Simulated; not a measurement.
# C₄H₄O₂: single points with varied inputs, part 2 of 2

Gaussian basis; the settings change from run to run. The steps go on from the part before.

**7. HSE06/cc-pVDZ**

Options: multiplicity 3, density fitting with cc-pVTZ-jkfit, a grid of angular degree 11, D3(BJ) with three-body dispersion, high accuracy.

File in.yaml:

```yaml
crystal:
  periodic: [false, false, false]
  atoms:
    - {symbol: C, position_ang: [0.974799, -0.973783, -2.568151]}
    - {symbol: C, position_ang: [0.417981, -0.518946, -1.608725]}
    - {symbol: C, position_ang: [-0.307237, 0.046419, -0.493133]}
    - {symbol: O, position_ang: [-1.396432, 0.543609, -0.584469]}
    - {symbol: O, position_ang: [0.391451, -0.059279, 0.637272]}
    - {symbol: C, position_ang: [-0.253973, 0.475435, 1.791670]}
    - {symbol: H, position_ang: [1.469021, -1.377809, -3.420816]}
    - {symbol: H, position_ang: [-1.197814, -0.039692, 1.974258]}
    - {symbol: H, position_ang: [-0.451540, 1.539915, 1.659844]}
    - {symbol: H, position_ang: [0.436941, 0.312928, 2.615150]}
basis:
  gaussian: {orbitals: cc-pVDZ, fitting: {mean_field: cc-pVTZ-jkfit}, final_grid: {core_spheres: 5, valence_spheres: 4, degree: 11}}
magnetization: {spin_polarized: true, initial_magnetization: 2}
hamiltonian: {xc: {name: HSE06}, dispersion: d3bjatm}
accuracy: high
output: {forces: true}
```

On the command line:

```console
> dft run in.yaml --threads 4 --pin off --events-out ev --progress --plain --max-ram 10444MiB
```

Standard output:

```text
Functional definition: HSE06
  name "HSE06"
  cite "Heyd, Scuseria & Ernzerhof, J. Chem. Phys. 118, 8207 (2003) doi:10.1063/1.1564060"
  cite "Krukau, Vydrov, Izmaylov & Scuseria, J. Chem. Phys. 125, 224106 (2006) doi:10.1063/1.2404663"
  cite "Heyd & Scuseria, J. Chem. Phys. 120, 7274 (2004) doi:10.1063/1.1668634"
  cite "Ernzerhof & Perdew, J. Chem. Phys. 109, 3313 (1998) doi:10.1063/1.476928"
  cite "Perdew, Burke & Ernzerhof, Phys. Rev. Lett. 77, 3865 (1996) doi:10.1103/PhysRevLett.77.3865"
  parent pbe
  parameter a = 0.25
  parameter omega = 0.11/bohr
  # The whole range is PBE's own exchange, as in plane waves. The composition of these papers is wPBEh.
  exchange = pbe_x - a*pbe_x_sr(omega) + a*exact_x_sr(omega)
  correlation = pbe_c
594 factors; integrals over basis functions are off by at most 1.1e-1 eV
594 factors; integrals over basis functions are off by at most 2.2e-10 eV
mean field evaluation 1: about -8285.5824 eV, gradient 3.2e1 eV
mean field evaluation 2: about -8276.4310 eV, gradient 4.9e1 eV
mean field evaluation 4: about -8291.0260 eV, gradient 3.4e0 eV
mean field evaluation 8: about -8291.1140 eV, gradient 5.3e-1 eV
mean field evaluation 16: about -8291.1381 eV, gradient 1.2e-3 eV
mean field evaluation 32: about -8291.1381 eV, gradient 7.5e-7 eV
mean field evaluation 64: about -8291.0637 eV, gradient 2.8e0 eV
mean field -8291.13813631 eV, -304.6937065740 hartree, gradient 8.5e-8 eV, S^2 2.021418; 7 other end points of the search recorded, 0 dependent functions left out
the calculation of the forces begins
reference -8291.13814045 eV, -304.6937067262 hartree; 23, 21 occupied and 81, 83 virtual orbitals, 594 factors
Total energy: -8291.25188451 eV, -304.6978867434 hartree
Atom 0 at     0.974799    -0.973783    -2.568151 Å, force     2.033742    -1.748674    -3.942970 eV/Å
Atom 1 at     0.417981    -0.518946    -1.608725 Å, force    -4.321079     3.126778     5.431314 eV/Å
Atom 2 at    -0.307237     0.046419    -0.493133 Å, force     8.647853    -4.627278    -2.688452 eV/Å
Atom 3 at    -1.396432     0.543609    -0.584469 Å, force    -6.597922     2.978541    -0.718628 eV/Å
Atom 4 at     0.391451    -0.059279     0.637272 Å, force    -0.027995     0.382970     1.854046 eV/Å
Atom 5 at    -0.253973     0.475435     1.791670 Å, force     0.270167    -0.134599    -0.033506 eV/Å
Atom 6 at     1.469021    -1.377809    -3.420816 Å, force     0.223193    -0.132532    -0.136016 eV/Å
Atom 7 at    -1.197814    -0.039692     1.974258 Å, force    -0.335612    -0.178286     0.113774 eV/Å
Atom 8 at    -0.451540     1.539915     1.659844 Å, force    -0.066252     0.391839     0.001967 eV/Å
Atom 9 at     0.436941     0.312928     2.615150 Å, force     0.173905    -0.058758     0.118471 eV/Å
Dipole moment:     0.013626     0.046079     0.264957 e Å
```

Run time: 3.1 s. Hardware: 4 threads of Intel Xeon Platinum 8488C, shared host.

Largest force 10.170 eV/Å, dipole 1.29 D, ⟨S²⟩ 2.021.

**8. PBE/6-31G***

Set apart from the defaults: charge -1, multiplicity 2, atoms shaken by 0.08 Å, a point charge of -1.00 e beside it, relativity set to none.

File in.yaml:

```yaml
crystal:
  periodic: [false, false, false]
  atoms:
    - {symbol: C, position_ang: [0.805079, -1.058938, -2.531534]}
    - {symbol: C, position_ang: [0.489356, -0.458349, -1.620361]}
    - {symbol: C, position_ang: [-0.298540, 0.053134, -0.366985]}
    - {symbol: O, position_ang: [-1.262249, 0.527785, -0.531171]}
    - {symbol: O, position_ang: [0.243878, 0.073827, 0.576504]}
    - {symbol: C, position_ang: [-0.286521, 0.446870, 1.848619]}
    - {symbol: H, position_ang: [1.628052, -1.414125, -3.299762]}
    - {symbol: H, position_ang: [-1.367985, -0.013711, 1.907634]}
    - {symbol: H, position_ang: [-0.449627, 1.375970, 1.696539]}
    - {symbol: H, position_ang: [0.570510, 0.408336, 2.610386]}
basis:
  gaussian: {orbitals: "6-31G*", point_charges: [{charge: -1.00, position_ang: [5.786, 0.818, 0.440]}]}
total_charge: -1
magnetization: {spin_polarized: true, initial_magnetization: 1}
hamiltonian: {xc: {name: PBE}, pseudopotentials: {relativity: none}}
output: {forces: true}
```

The command is unchanged.

Standard output (excerpt; [...] marks lines left out):

```text
Functional definition: PBE
  name "PBE"
  cite "Perdew, Burke & Ernzerhof, Phys. Rev. Lett. 77, 3865 (1996) doi:10.1103/PhysRevLett.77.3865"
  parent pbe
[...]
1098 factors; their error is unknown
[...]
mean field -8284.84672792 eV, -304.4625015803 hartree, gradient 8.4e-5 eV, S^2 0.751711; 3 other end points of the search recorded, 0 dependent functions left out
[...]
reference -8284.84675796 eV, -304.4625026844 hartree; 23, 22 occupied and 75, 76 virtual orbitals, 1098 factors
Total energy: -8284.84675796 eV, -304.4625026844 hartree
Atom 0 at     0.805079    -1.058938    -2.531534 Å, force     4.782407    -9.481764   -12.901355 eV/Å
Atom 1 at     0.489356    -0.458349    -1.620361 Å, force    -4.056139     8.173918    13.595887 eV/Å
Atom 2 at    -0.298540     0.053134    -0.366985 Å, force     5.115726    -8.627117   -20.952878 eV/Å
Atom 3 at    -1.262249     0.527785    -0.531171 Å, force   -20.664368     9.680417    -4.222992 eV/Å
Atom 4 at     0.243878     0.073827     0.576504 Å, force    16.574062    -1.831131    23.530916 eV/Å
Atom 5 at    -0.286521     0.446870     1.848619 Å, force     1.028917    -5.554779    -0.248691 eV/Å
Atom 6 at     1.628052    -1.414125    -3.299762 Å, force    -1.066123     1.188316     0.990980 eV/Å
Atom 7 at    -1.367985    -0.013711     1.907634 Å, force     0.411015    -0.323203     0.861890 eV/Å
Atom 8 at    -0.449627     1.375970     1.696539 Å, force    -1.705814     7.397801    -0.404373 eV/Å
Atom 9 at     0.570510     0.408336     2.610386 Å, force    -0.726796    -0.697196    -0.351273 eV/Å
Dipole moment:     0.211937     0.383495     0.995201 e Å
```

Run time: 1.1 s. Hardware: 4 threads of Intel Xeon Platinum 8488C, shared host.

Largest force 28.840 eV/Å, ⟨S²⟩ 0.752.

**9. LC-wPBE/def2-TZVPD**

This run has unrestricted orbitals, density fitting with def2-universal-jkfit.

File in.yaml:

```yaml
crystal:
  periodic: [false, false, false]
  atoms:
    - {symbol: C, position_ang: [0.974799, -0.973783, -2.568151]}
    - {symbol: C, position_ang: [0.417981, -0.518946, -1.608725]}
    - {symbol: C, position_ang: [-0.307237, 0.046419, -0.493133]}
    - {symbol: O, position_ang: [-1.396432, 0.543609, -0.584469]}
    - {symbol: O, position_ang: [0.391451, -0.059279, 0.637272]}
    - {symbol: C, position_ang: [-0.253973, 0.475435, 1.791670]}
    - {symbol: H, position_ang: [1.469021, -1.377809, -3.420816]}
    - {symbol: H, position_ang: [-1.197814, -0.039692, 1.974258]}
    - {symbol: H, position_ang: [-0.451540, 1.539915, 1.659844]}
    - {symbol: H, position_ang: [0.436941, 0.312928, 2.615150]}
basis:
  gaussian: {orbitals: def2-TZVPD, fitting: {mean_field: def2-universal-jkfit}}
magnetization: {spin_polarized: true, initial_magnetization: 0}
hamiltonian: {xc: {name: LC-wPBE}}
output: {forces: true}
```

The command is unchanged.

Standard output (excerpt; [...] marks lines left out):

```text
Functional definition: LC-wPBE
  name "LC-wPBE"
  cite "Vydrov & Scuseria, J. Chem. Phys. 125, 234109 (2006) doi:10.1063/1.2409292"
  cite "Heyd & Scuseria, J. Chem. Phys. 120, 7274 (2004) doi:10.1063/1.1668634"
  cite "Ernzerhof & Perdew, J. Chem. Phys. 109, 3313 (1998) doi:10.1063/1.476928"
  cite "Perdew, Burke & Ernzerhof, Phys. Rev. Lett. 77, 3865 (1996) doi:10.1103/PhysRevLett.77.3865"
  parent pbe
[...]
526 factors; integrals over basis functions are off by at most 8.8e-1 eV
526 factors; integrals over basis functions are off by at most 7.1e-3 eV
[...]
mean field -8302.73796475 eV, -305.1199924067 hartree, gradient 4.2e-5 eV, S^2 0.000000; 0 other end points of the search recorded, 0 dependent functions left out
[...]
reference -8302.73796476 eV, -305.1199924070 hartree; 22, 22 occupied and 242, 242 virtual orbitals, 526 factors
Total energy: -8302.73796476 eV, -305.1199924070 hartree
Atom 0 at     0.974799    -0.973783    -2.568151 Å, force    -0.394277     0.327098     0.705411 eV/Å
Atom 1 at     0.417981    -0.518946    -1.608725 Å, force     0.458613    -0.392851    -0.883172 eV/Å
Atom 2 at    -0.307237     0.046419    -0.493133 Å, force    -0.199972     0.137659     0.220838 eV/Å
Atom 3 at    -1.396432     0.543609    -0.584469 Å, force     0.213374    -0.088752     0.059951 eV/Å
Atom 4 at     0.391451    -0.059279     0.637272 Å, force    -0.137463     0.053531    -0.057372 eV/Å
Atom 5 at    -0.253973     0.475435     1.791670 Å, force    -0.001898     0.007225     0.028789 eV/Å
Atom 6 at     1.469021    -1.377809    -3.420816 Å, force     0.031254    -0.023349    -0.044117 eV/Å
Atom 7 at    -1.197814    -0.039692     1.974258 Å, force     0.042922     0.008277    -0.013382 eV/Å
Atom 8 at    -0.451540     1.539915     1.659844 Å, force     0.019573    -0.041221    -0.003395 eV/Å
Atom 9 at     0.436941     0.312928     2.615150 Å, force    -0.032126     0.012384    -0.013550 eV/Å
Dipole moment:     0.327395    -0.119714     0.177979 e Å
```

Run time: 3.1 s. Hardware: 4 threads of Intel Xeon Platinum 8488C, shared host; peak memory 0.63 GiB.

Largest force 1.070 eV/Å, dipole 1.88 D, ⟨S²⟩ 0.000.

**10. B3LYP5/cc-pVDZ**

Set apart from the defaults: multiplicity 3.

Edit in.yaml of step 9 so:

```diff
@@ -14,5 +14,4 @@
 basis:
-  gaussian: {orbitals: def2-TZVPD, fitting: {mean_field: def2-universal-jkfit}}
-magnetization: {spin_polarized: true, initial_magnetization: 0}
-hamiltonian: {xc: {name: LC-wPBE}}
-output: {forces: true}
+  gaussian: {orbitals: cc-pVDZ}
+magnetization: {spin_polarized: true, initial_magnetization: 2}
+hamiltonian: {xc: {name: B3LYP5}}
```

Same command.

Standard output (excerpt; [...] marks lines left out):

```text
Functional definition: B3LYP5
  name "B3LYP5"
  cite "Stephens, Devlin, Chabalowski & Frisch, J. Phys. Chem. 98, 11623 (1994) doi:10.1021/j100096a001"
  cite "Becke, Phys. Rev. A 38, 3098 (1988) doi:10.1103/PhysRevA.38.3098"
  cite "Lee, Yang & Parr, Phys. Rev. B 37, 785 (1988) doi:10.1103/PhysRevB.37.785"
  cite "Vosko, Wilk & Nusair, Can. J. Phys. 58, 1200 (1980) doi:10.1139/p80-159"
[...]
956 factors; integrals over basis functions are off by at most 1.2e-3 eV
[...]
mean field -8296.45235914 eV, -304.8890006609 hartree, gradient 1.5e-5 eV, S^2 2.017031; 6 other end points of the search recorded, 0 dependent functions left out
reference -8296.45257860 eV, -304.8890087260 hartree; 23, 21 occupied and 81, 83 virtual orbitals, 956 factors
Total energy: -8296.45257860 eV, -304.8890087260 hartree
```

Run time: 2.3 s. Hardware: 4 threads of Intel Xeon Platinum 8488C, shared host.

⟨S²⟩ 2.017.

**11. All runs side by side**

| level | charge | multiplicity | geometry | functions | energy (eV) | time |
| --- | --- | --- | --- | --- | --- | --- |
| wB97/6-31++G** | 0 | 1 | relaxed | 138 | -8303.873 | 1.1 s |
| r2SCAN/aug-cc-pVTZ | 0 | 1 | relaxed | 368 | -8303.804 | 3.9 s |
| B3LYP5/6-31++G** | 0 | 1 | shaken | 138 | -8300.218 | 0.45 s |
| MP2/ANO-RCC-VTZP | 1 | 2 | relaxed | 236 | -8283.960 | 32 s |
| CAM-B3LYP/6-31G | 0 | 1 | shaken | 62 | -8290.806 | 0.4 s |
| HSE06/cc-pVDZ | 0 | 3 | relaxed | 104 | -8291.252 | 3.1 s |
| PBE/6-31G* | -1 | 2 | shaken, point charge | 98 | -8284.847 | 1.1 s |
| LC-wPBE/def2-TZVPD | 0 | 1 | relaxed | 264 | -8302.738 | 3.1 s |
| B3LYP5/cc-pVDZ | 0 | 3 | relaxed | 104 | -8296.453 | 2.3 s |

**12. Summary of results**

What follows sums up all 2 parts.

```
                                         quantity                   value
                                             runs                       9
                                         quickest  CAM-B3LYP/6-31G, 0.4 s
                                          slowest  MP2/ANO-RCC-VTZP, 32 s
spread of total energies, same state and geometry                  1.1 eV
                  dipole, same state and geometry          1.87 to 1.89 D
```

Run time spans a factor of 80, from CAM-B3LYP/6-31G to MP2/ANO-RCC-VTZP. The jobs differ in tasks and options as well as level. At the PBE0-D4/def2-TZVP geometry and in the same state, the sound runs without point charges leave forces up to 1.07 eV/Å (LC-wPBE/def2-TZVPD). At that geometry and state the dipole changes by 1 % between the lowest and highest value.
